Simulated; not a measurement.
# AlO+ (triplet): PBE-QIDH, RPA-PBE over a scan of the distance Al1–O2, 6-31G

Aim: run AlO+ (triplet) with these functionals over a scan of the distance Al1–O2, and hold them against the top wave-function level at the same points.

Computed with an electronic-structure code, Gaussian basis. Level: 6-31G, all electrons in the functionals, frozen cores in the correlation of double hybrids and RPA.

To be run: PBE-QIDH, RPA-PBE, at 1.389 Å; 1.522 Å; 1.733 Å; 1.920 Å; 2.166 Å; 2.424 Å; 2.745 Å; 3.283 Å; 3.853 Å; 4.691 Å; 5.869 Å.

38 further runs of the same task are left out: 18 for a known fault of the program, 17 that didn't finish, 3 set aside as unsound or not needed.

## 1. What is computed

The geometry derives from a PBE0/def2-TZVP stationary point (not a proven minimum). One bond is set to the value named and the two fragments are kept rigid.

2 atoms, charge 1, spin multiplicity 3.

Atoms are counted from 1 here; the program's logs count them from 0.

Bond lengths: Al1–O2 1.733 Å.

As a file:

```
Al    0.0000    0.0000    0.0000
O     0.0000    0.0000    1.7329
```

No dispersion term is added.

The geometry shown and the zero of energy belong to the point 1.733 Å. The yardstick, FCI, and other wave-function levels (R restricted, U unrestricted, valence and pair active spaces) come from earlier runs.

## 2. PBE-QIDH, 1.389 Å

File in.yaml:

```yaml
crystal:
  periodic: [false, false, false]
  atoms:
    - {symbol: Al, position_ang: [0.000000, 0.000000, 0.000000]}
    - {symbol: O, position_ang: [0.000000, 0.000000, 1.389000]}
basis:
  gaussian: {orbitals: 6-31G}
total_charge: 1
magnetization: {spin_polarized: true, initial_magnetization: 2}
hamiltonian: {xc: {name: PBE-QIDH}}
correlation: {electrons: outside_noble_gas}
```

Launch:

```console
dft run in.yaml --threads 1 --pin off --events-out ev --progress --plain --max-ram 2393MiB
```

Standard output:

```text
Functional definition: PBE-QIDH
  name "PBE-QIDH"
  cite "Brémond, Sancho-García, Pérez-Jiménez & Adamo, J. Chem. Phys. 141, 031101 (2014) doi:10.1063/1.4890314"
  cite "Perdew, Burke & Ernzerhof, Phys. Rev. Lett. 77, 3865 (1996) doi:10.1103/PhysRevLett.77.3865"
  parameter a = 3^(-1/3)
  parameter c = 1/3
  exchange = (1 - a)*pbe_x + a*exact_x
  correlation = (1 - c)*pbe_c + c*(mp2_os + mp2_ss)
218 factors; integrals over basis functions are off by at most 1.1e-4 eV
mean field evaluation 1: about -8609.7838 eV, gradient 4.1e1 eV
mean field evaluation 2: about -8609.9070 eV, gradient 4.1e1 eV
mean field evaluation 4: about -8617.2532 eV, gradient 2.7e0 eV
mean field evaluation 8: about -8617.3732 eV, gradient 2.2e-1 eV
mean field evaluation 16: about -8617.3744 eV, gradient 1.7e-4 eV
mean field evaluation 32: about -8617.3830 eV, gradient 2.2e-4 eV
mean field evaluation 64: about -8617.3830 eV, gradient 2.6e-6 eV
mean field -8617.38297215 eV, -316.6829831547 hartree, gradient 2.6e-6 eV, S^2 2.002852; 4 other end points of the search recorded, 0 dependent functions left out
6 core orbitals not correlated: weight in the atoms' cores, before any rotation towards them, 0.999 or more for the frozen orbitals, at most 0.001 for the correlated occupied ones
reference -8617.38298417 eV, -316.6829835963 hartree; 5, 3 occupied and 11, 13 virtual orbitals, 218 factors
second order -2.96703554 eV of doubles, -0.00000000 eV of singles
Total energy: -8618.37199601 eV, -316.7193291112 hartree
```

Run time: 2.4 s. Hardware: 1 thread of Arm Neoverse V1, shared host.

From the report: ⟨S²⟩ of the determinant 2.003 (pure triplet: 2.00).

## 3. PBE-QIDH, 1.522 Å

Changes to in.yaml since step 2:

```diff
@@ -4,3 +4,3 @@
     - {symbol: Al, position_ang: [0.000000, 0.000000, 0.000000]}
-    - {symbol: O, position_ang: [0.000000, 0.000000, 1.389000]}
+    - {symbol: O, position_ang: [0.000000, 0.000000, 1.522000]}
 basis:
```

The command is unchanged.

Standard output, cut to the lines that bear on the results:

```text
Functional definition: PBE-QIDH
  name "PBE-QIDH"
  cite "Brémond, Sancho-García, Pérez-Jiménez & Adamo, J. Chem. Phys. 141, 031101 (2014) doi:10.1063/1.4890314"
  cite "Perdew, Burke & Ernzerhof, Phys. Rev. Lett. 77, 3865 (1996) doi:10.1103/PhysRevLett.77.3865"
[...]
216 factors; integrals over basis functions are off by at most 1.2e-4 eV
[...]
mean field -8619.78370268 eV, -316.7712083741 hartree, gradient 2.5e-6 eV, S^2 2.004558; 3 other end points of the search recorded, 0 dependent functions left out
6 core orbitals not correlated: weight in the atoms' cores, before any rotation towards them, 1.000 or more for the frozen orbitals, at most 0.000 for the correlated occupied ones
reference -8619.78371448 eV, -316.7712088077 hartree; 5, 3 occupied and 11, 13 virtual orbitals, 216 factors
second order -3.14973423 eV of doubles, -0.00000000 eV of singles
Total energy: -8620.83362589 eV, -316.8097923404 hartree
```

Run time: 1.2 s. Hardware: 1 thread of Arm Neoverse V1, shared host.

From the report: ⟨S²⟩ of the determinant 2.005 (pure triplet: 2.00).

## 4. PBE-QIDH, 1.733 Å

Changes to in.yaml since step 3:

```diff
@@ -4,3 +4,3 @@
     - {symbol: Al, position_ang: [0.000000, 0.000000, 0.000000]}
-    - {symbol: O, position_ang: [0.000000, 0.000000, 1.522000]}
+    - {symbol: O, position_ang: [0.000000, 0.000000, 1.732900]}
 basis:
```

Same command.

Standard output, cut to the lines that bear on the results:

```text
Functional definition: PBE-QIDH
  name "PBE-QIDH"
  cite "Brémond, Sancho-García, Pérez-Jiménez & Adamo, J. Chem. Phys. 141, 031101 (2014) doi:10.1063/1.4890314"
  cite "Perdew, Burke & Ernzerhof, Phys. Rev. Lett. 77, 3865 (1996) doi:10.1103/PhysRevLett.77.3865"
[...]
213 factors; integrals over basis functions are off by at most 1.5e-4 eV
[...]
mean field -8621.13312884 eV, -316.8207988711 hartree, gradient 8.4e-6 eV, S^2 2.017873; 1 other end points of the search recorded, 0 dependent functions left out
6 core orbitals not correlated: weight in the atoms' cores, before any rotation towards them, 1.000 or more for the frozen orbitals, at most 0.000 for the correlated occupied ones
reference -8621.13314017 eV, -316.8207992872 hartree; 5, 3 occupied and 11, 13 virtual orbitals, 213 factors
second order -3.31868978 eV of doubles, -0.00000000 eV of singles
Total energy: -8622.23937009 eV, -316.8614524871 hartree
```

It took 1.1 s on 1 thread of Arm Neoverse V1, shared host.

From the report: ⟨S²⟩ of the determinant 2.018 (pure triplet: 2.00).

## 5. PBE-QIDH, 1.920 Å

Changes to in.yaml since step 4:

```diff
@@ -4,3 +4,3 @@
     - {symbol: Al, position_ang: [0.000000, 0.000000, 0.000000]}
-    - {symbol: O, position_ang: [0.000000, 0.000000, 1.732900]}
+    - {symbol: O, position_ang: [0.000000, 0.000000, 1.920000]}
 basis:
```

Launched as before.

Standard output, cut to the lines that bear on the results:

```text
Functional definition: PBE-QIDH
  name "PBE-QIDH"
  cite "Brémond, Sancho-García, Pérez-Jiménez & Adamo, J. Chem. Phys. 141, 031101 (2014) doi:10.1063/1.4890314"
  cite "Perdew, Burke & Ernzerhof, Phys. Rev. Lett. 77, 3865 (1996) doi:10.1103/PhysRevLett.77.3865"
[...]
213 factors; integrals over basis functions are off by at most 1.8e-4 eV
[...]
mean field -8621.28992688 eV, -316.8265610925 hartree, gradient 2.5e-6 eV, S^2 2.053765; 5 other end points of the search recorded, 0 dependent functions left out
6 core orbitals not correlated: weight in the atoms' cores, before any rotation towards them, 1.000 or more for the frozen orbitals, at most 0.000 for the correlated occupied ones
reference -8621.28993731 eV, -316.8265614758 hartree; 5, 3 occupied and 11, 13 virtual orbitals, 213 factors
second order -3.13449458 eV of doubles, -0.00000000 eV of singles
Total energy: -8622.33476883 eV, -316.8649583262 hartree
```

It took 2 s on 1 thread of Arm Neoverse V1, shared host.

From the report: ⟨S²⟩ of the determinant 2.054 (pure triplet: 2.00).

From 1.733 Å: -2.2 kcal/mol.

## 6. PBE-QIDH, 2.166 Å

Changes to in.yaml since step 5:

```diff
@@ -4,3 +4,3 @@
     - {symbol: Al, position_ang: [0.000000, 0.000000, 0.000000]}
-    - {symbol: O, position_ang: [0.000000, 0.000000, 1.920000]}
+    - {symbol: O, position_ang: [0.000000, 0.000000, 2.166000]}
 basis:
```

Same command.

Standard output, cut to the lines that bear on the results:

```text
Functional definition: PBE-QIDH
  name "PBE-QIDH"
  cite "Brémond, Sancho-García, Pérez-Jiménez & Adamo, J. Chem. Phys. 141, 031101 (2014) doi:10.1063/1.4890314"
  cite "Perdew, Burke & Ernzerhof, Phys. Rev. Lett. 77, 3865 (1996) doi:10.1103/PhysRevLett.77.3865"
[...]
213 factors; integrals over basis functions are off by at most 2.0e-4 eV
[...]
mean field -8621.27642332 eV, -316.8260648459 hartree, gradient 4.3e-6 eV, S^2 2.067501; 2 other end points of the search recorded, 0 dependent functions left out
6 core orbitals not correlated: weight in the atoms' cores, before any rotation towards them, 1.000 or more for the frozen orbitals, at most 0.000 for the correlated occupied ones
reference -8621.27643268 eV, -316.8260651899 hartree; 5, 3 occupied and 11, 13 virtual orbitals, 213 factors
second order -2.61887741 eV of doubles, -0.00000000 eV of singles
Total energy: -8622.14939182 eV, -316.8581458465 hartree
```

Run time: 1.4 s. Hardware: 1 thread of Arm Neoverse V1, shared host.

From the report: ⟨S²⟩ of the determinant 2.068 (pure triplet: 2.00).

From 1.733 Å: +2.1 kcal/mol.

## 7. PBE-QIDH, 2.424 Å

Changes to in.yaml since step 6:

```diff
@@ -4,3 +4,3 @@
     - {symbol: Al, position_ang: [0.000000, 0.000000, 0.000000]}
-    - {symbol: O, position_ang: [0.000000, 0.000000, 2.166000]}
+    - {symbol: O, position_ang: [0.000000, 0.000000, 2.424000]}
 basis:
```

Launched as before.

Standard output, cut to the lines that bear on the results:

```text
Functional definition: PBE-QIDH
  name "PBE-QIDH"
  cite "Brémond, Sancho-García, Pérez-Jiménez & Adamo, J. Chem. Phys. 141, 031101 (2014) doi:10.1063/1.4890314"
  cite "Perdew, Burke & Ernzerhof, Phys. Rev. Lett. 77, 3865 (1996) doi:10.1103/PhysRevLett.77.3865"
[...]
213 factors; integrals over basis functions are off by at most 2.1e-4 eV
[...]
mean field -8621.44573903 eV, -316.8322870836 hartree, gradient 1.2e-6 eV, S^2 2.007877; 3 other end points of the search recorded, 0 dependent functions left out
6 core orbitals not correlated: weight in the atoms' cores, before any rotation towards them, 1.000 or more for the frozen orbitals, at most 0.000 for the correlated occupied ones
reference -8621.44574781 eV, -316.8322874063 hartree; 5, 3 occupied and 11, 13 virtual orbitals, 213 factors
second order -2.31296530 eV of doubles, -0.00000000 eV of singles
Total energy: -8622.21673624 eV, -316.8606207086 hartree
```

Run time: 1.9 s. Hardware: 1 thread of Arm Neoverse V1, shared host.

From the report: ⟨S²⟩ of the determinant 2.008 (pure triplet: 2.00).

From 1.733 Å: +0.5 kcal/mol.

## 8. PBE-QIDH, 2.745 Å

Changes to in.yaml since step 7:

```diff
@@ -4,3 +4,3 @@
     - {symbol: Al, position_ang: [0.000000, 0.000000, 0.000000]}
-    - {symbol: O, position_ang: [0.000000, 0.000000, 2.424000]}
+    - {symbol: O, position_ang: [0.000000, 0.000000, 2.745000]}
 basis:
```

Same command.

Standard output, cut to the lines that bear on the results:

```text
Functional definition: PBE-QIDH
  name "PBE-QIDH"
  cite "Brémond, Sancho-García, Pérez-Jiménez & Adamo, J. Chem. Phys. 141, 031101 (2014) doi:10.1063/1.4890314"
  cite "Perdew, Burke & Ernzerhof, Phys. Rev. Lett. 77, 3865 (1996) doi:10.1103/PhysRevLett.77.3865"
[...]
213 factors; integrals over basis functions are off by at most 2.4e-4 eV
[...]
mean field -8621.56236443 eV, -316.8365729880 hartree, gradient 7.8e-6 eV, S^2 2.006413; 3 other end points of the search recorded, 0 dependent functions left out
6 core orbitals not correlated: weight in the atoms' cores, before any rotation towards them, 1.000 or more for the frozen orbitals, at most 0.000 for the correlated occupied ones
reference -8621.56237371 eV, -316.8365733291 hartree; 5, 3 occupied and 11, 13 virtual orbitals, 213 factors
second order -2.28806471 eV of doubles, -0.00000000 eV of singles
Total energy: -8622.32506195 eV, -316.8646016047 hartree
```

Run time: 1.8 s. Hardware: 1 thread of Arm Neoverse V1, shared host.

From the report: ⟨S²⟩ of the determinant 2.006 (pure triplet: 2.00).

From 1.733 Å: -2.0 kcal/mol.

## 9. PBE-QIDH, 3.283 Å

Changes to in.yaml since step 8:

```diff
@@ -4,3 +4,3 @@
     - {symbol: Al, position_ang: [0.000000, 0.000000, 0.000000]}
-    - {symbol: O, position_ang: [0.000000, 0.000000, 2.745000]}
+    - {symbol: O, position_ang: [0.000000, 0.000000, 3.283000]}
 basis:
```

The command is unchanged.

Standard output, cut to the lines that bear on the results:

```text
Functional definition: PBE-QIDH
  name "PBE-QIDH"
  cite "Brémond, Sancho-García, Pérez-Jiménez & Adamo, J. Chem. Phys. 141, 031101 (2014) doi:10.1063/1.4890314"
  cite "Perdew, Burke & Ernzerhof, Phys. Rev. Lett. 77, 3865 (1996) doi:10.1103/PhysRevLett.77.3865"
[...]
213 factors; integrals over basis functions are off by at most 3.7e-4 eV
[...]
mean field -8621.54169670 eV, -316.8358134628 hartree, gradient 1.1e-6 eV, S^2 2.004318; 5 other end points of the search recorded, 0 dependent functions left out
6 core orbitals not correlated: weight in the atoms' cores, before any rotation towards them, 1.000 or more for the frozen orbitals, at most 0.000 for the correlated occupied ones
reference -8621.54170608 eV, -316.8358138076 hartree; 5, 3 occupied and 11, 13 virtual orbitals, 213 factors
second order -2.25511844 eV of doubles, -0.00000000 eV of singles
Total energy: -8622.29341223 eV, -316.8634384990 hartree
```

Wall time 2.2 s (1 thread of Arm Neoverse V1, shared host).

From the report: ⟨S²⟩ of the determinant 2.004 (pure triplet: 2.00).

From 1.733 Å: -1.2 kcal/mol.

## 10. PBE-QIDH, 3.853 Å

Changes to in.yaml since step 9:

```diff
@@ -4,3 +4,3 @@
     - {symbol: Al, position_ang: [0.000000, 0.000000, 0.000000]}
-    - {symbol: O, position_ang: [0.000000, 0.000000, 3.283000]}
+    - {symbol: O, position_ang: [0.000000, 0.000000, 3.853000]}
 basis:
```

Same command.

Standard output, cut to the lines that bear on the results:

```text
Functional definition: PBE-QIDH
  name "PBE-QIDH"
  cite "Brémond, Sancho-García, Pérez-Jiménez & Adamo, J. Chem. Phys. 141, 031101 (2014) doi:10.1063/1.4890314"
  cite "Perdew, Burke & Ernzerhof, Phys. Rev. Lett. 77, 3865 (1996) doi:10.1103/PhysRevLett.77.3865"
[...]
213 factors; integrals over basis functions are off by at most 3.6e-4 eV
[...]
mean field -8621.48847776 eV, -316.8338577029 hartree, gradient 4.3e-6 eV, S^2 2.003286; 5 other end points of the search recorded, 0 dependent functions left out
6 core orbitals not correlated: weight in the atoms' cores, before any rotation towards them, 1.000 or more for the frozen orbitals, at most 0.000 for the correlated occupied ones
reference -8621.48848732 eV, -316.8338580541 hartree; 5, 3 occupied and 11, 13 virtual orbitals, 213 factors
second order -2.23657031 eV of doubles, -0.00000000 eV of singles
Total energy: -8622.23401075 eV, -316.8612555351 hartree
```

Run time: 2.5 s. Hardware: 1 thread of Arm Neoverse V1, shared host.

From the report: ⟨S²⟩ of the determinant 2.003 (pure triplet: 2.00).

From 1.733 Å: +0.1 kcal/mol.

## 11. PBE-QIDH, 4.691 Å

Changes to in.yaml since step 10:

```diff
@@ -4,3 +4,3 @@
     - {symbol: Al, position_ang: [0.000000, 0.000000, 0.000000]}
-    - {symbol: O, position_ang: [0.000000, 0.000000, 3.853000]}
+    - {symbol: O, position_ang: [0.000000, 0.000000, 4.691000]}
 basis:
```

The command is unchanged.

Standard output, cut to the lines that bear on the results:

```text
Functional definition: PBE-QIDH
  name "PBE-QIDH"
  cite "Brémond, Sancho-García, Pérez-Jiménez & Adamo, J. Chem. Phys. 141, 031101 (2014) doi:10.1063/1.4890314"
  cite "Perdew, Burke & Ernzerhof, Phys. Rev. Lett. 77, 3865 (1996) doi:10.1103/PhysRevLett.77.3865"
[...]
213 factors; integrals over basis functions are off by at most 3.5e-4 eV
[...]
mean field -8621.43109185 eV, -316.8317488095 hartree, gradient 2.6e-6 eV, S^2 2.002529; 6 other end points of the search recorded, 0 dependent functions left out
6 core orbitals not correlated: weight in the atoms' cores, before any rotation towards them, 1.000 or more for the frozen orbitals, at most 0.000 for the correlated occupied ones
reference -8621.43110191 eV, -316.8317491793 hartree; 5, 3 occupied and 11, 13 virtual orbitals, 213 factors
second order -2.21963741 eV of doubles, -0.00000000 eV of singles
Total energy: -8622.17098105 eV, -316.8589392361 hartree
```

Wall time 2.5 s (1 thread of Arm Neoverse V1, shared host).

From the report: ⟨S²⟩ of the determinant 2.003 (pure triplet: 2.00).

From 1.733 Å: +1.6 kcal/mol.

## 12. PBE-QIDH, 5.869 Å

Changes to in.yaml since step 11:

```diff
@@ -4,3 +4,3 @@
     - {symbol: Al, position_ang: [0.000000, 0.000000, 0.000000]}
-    - {symbol: O, position_ang: [0.000000, 0.000000, 4.691000]}
+    - {symbol: O, position_ang: [0.000000, 0.000000, 5.869000]}
 basis:
```

The command is unchanged.

Standard output, cut to the lines that bear on the results:

```text
Functional definition: PBE-QIDH
  name "PBE-QIDH"
  cite "Brémond, Sancho-García, Pérez-Jiménez & Adamo, J. Chem. Phys. 141, 031101 (2014) doi:10.1063/1.4890314"
  cite "Perdew, Burke & Ernzerhof, Phys. Rev. Lett. 77, 3865 (1996) doi:10.1103/PhysRevLett.77.3865"
[...]
213 factors; integrals over basis functions are off by at most 1.3e-4 eV
[...]
mean field -8621.39591267 eV, -316.8304559986 hartree, gradient 1.5e-6 eV, S^2 2.002232; 7 other end points of the search recorded, 0 dependent functions left out
6 core orbitals not correlated: weight in the atoms' cores, before any rotation towards them, 1.000 or more for the frozen orbitals, at most 0.000 for the correlated occupied ones
reference -8621.39592310 eV, -316.8304563820 hartree; 5, 3 occupied and 11, 13 virtual orbitals, 213 factors
second order -2.21135427 eV of doubles, -0.00000000 eV of singles
Total energy: -8622.13304120 eV, -316.8575449723 hartree
```

It took 8.5 s on 1 thread of Arm Neoverse V1, shared host.

From the report: ⟨S²⟩ of the determinant 2.002 (pure triplet: 2.00).

From 1.733 Å: +2.5 kcal/mol.

## 13. RPA-PBE, 1.389 Å

File in.yaml:

```yaml
crystal:
  periodic: [false, false, false]
  atoms:
    - {symbol: Al, position_ang: [0.000000, 0.000000, 0.000000]}
    - {symbol: O, position_ang: [0.000000, 0.000000, 1.389000]}
basis:
  gaussian: {orbitals: 6-31G}
total_charge: 1
magnetization: {spin_polarized: true, initial_magnetization: 2}
hamiltonian: {xc: {name: PBE}}
correlation: {method: rpa, electrons: outside_noble_gas}
```

Launched as before.

Standard output, cut to the lines that bear on the results:

```text
Functional definition: PBE
  name "PBE"
  cite "Perdew, Burke & Ernzerhof, Phys. Rev. Lett. 77, 3865 (1996) doi:10.1103/PhysRevLett.77.3865"
  parent pbe
[...]
218 factors; integrals over basis functions are off by at most 1.1e-4 eV
[...]
mean field -8621.60043124 eV, -316.8379719176 hartree, gradient 5.4e-6 eV, S^2 2.000802; 7 other end points of the search recorded, 0 dependent functions left out
6 core orbitals not correlated: weight in the atoms' cores, before any rotation towards them, 0.999 or more for the frozen orbitals, at most 0.001 for the correlated occupied ones
reference -8605.38459269 eV, -316.2420508420 hartree; 5, 3 occupied and 11, 13 virtual orbitals, 218 factors
Total energy: -8610.47693667 eV, -316.4291910319 hartree
```

Run time: 2.4 s. Hardware: 1 thread of Arm Neoverse V1, shared host.

From the report: ⟨S²⟩ of the determinant 2.001 (pure triplet: 2.00).

## 14. RPA-PBE, 1.522 Å

Changes to in.yaml since step 13:

```diff
@@ -4,3 +4,3 @@
     - {symbol: Al, position_ang: [0.000000, 0.000000, 0.000000]}
-    - {symbol: O, position_ang: [0.000000, 0.000000, 1.389000]}
+    - {symbol: O, position_ang: [0.000000, 0.000000, 1.522000]}
 basis:
```

The command is unchanged.

Standard output, cut to the lines that bear on the results:

```text
Functional definition: PBE
  name "PBE"
  cite "Perdew, Burke & Ernzerhof, Phys. Rev. Lett. 77, 3865 (1996) doi:10.1103/PhysRevLett.77.3865"
  parent pbe
[...]
216 factors; integrals over basis functions are off by at most 1.2e-4 eV
[...]
mean field -8624.12724363 eV, -316.9308305598 hartree, gradient 7.1e-7 eV, S^2 2.001245; 7 other end points of the search recorded, 0 dependent functions left out
6 core orbitals not correlated: weight in the atoms' cores, before any rotation towards them, 0.999 or more for the frozen orbitals, at most 0.000 for the correlated occupied ones
reference -8607.77088543 eV, -316.3297454828 hartree; 5, 3 occupied and 11, 13 virtual orbitals, 216 factors
Total energy: -8613.00663855 eV, -316.5221558611 hartree
```

Run time: 1.8 s. Hardware: 1 thread of Arm Neoverse V1, shared host.

From the report: ⟨S²⟩ of the determinant 2.001 (pure triplet: 2.00).

## 15. RPA-PBE, 1.733 Å

Changes to in.yaml since step 14:

```diff
@@ -4,3 +4,3 @@
     - {symbol: Al, position_ang: [0.000000, 0.000000, 0.000000]}
-    - {symbol: O, position_ang: [0.000000, 0.000000, 1.522000]}
+    - {symbol: O, position_ang: [0.000000, 0.000000, 1.732900]}
 basis:
```

Same command.

Standard output, cut to the lines that bear on the results:

```text
Functional definition: PBE
  name "PBE"
  cite "Perdew, Burke & Ernzerhof, Phys. Rev. Lett. 77, 3865 (1996) doi:10.1103/PhysRevLett.77.3865"
  parent pbe
[...]
213 factors; integrals over basis functions are off by at most 1.5e-4 eV
[...]
mean field -8625.65022875 eV, -316.9867992309 hartree, gradient 3.2e-6 eV, S^2 2.003263; 1 other end points of the search recorded, 0 dependent functions left out
6 core orbitals not correlated: weight in the atoms' cores, before any rotation towards them, 1.000 or more for the frozen orbitals, at most 0.000 for the correlated occupied ones
reference -8609.07588176 eV, -316.3777032136 hartree; 5, 3 occupied and 11, 13 virtual orbitals, 213 factors
Total energy: -8614.59444530 eV, -316.5805066829 hartree
```

It took 0.94 s on 1 thread of Arm Neoverse V1, shared host.

From the report: ⟨S²⟩ of the determinant 2.003 (pure triplet: 2.00).

(Part 1 of 2 ends here.)
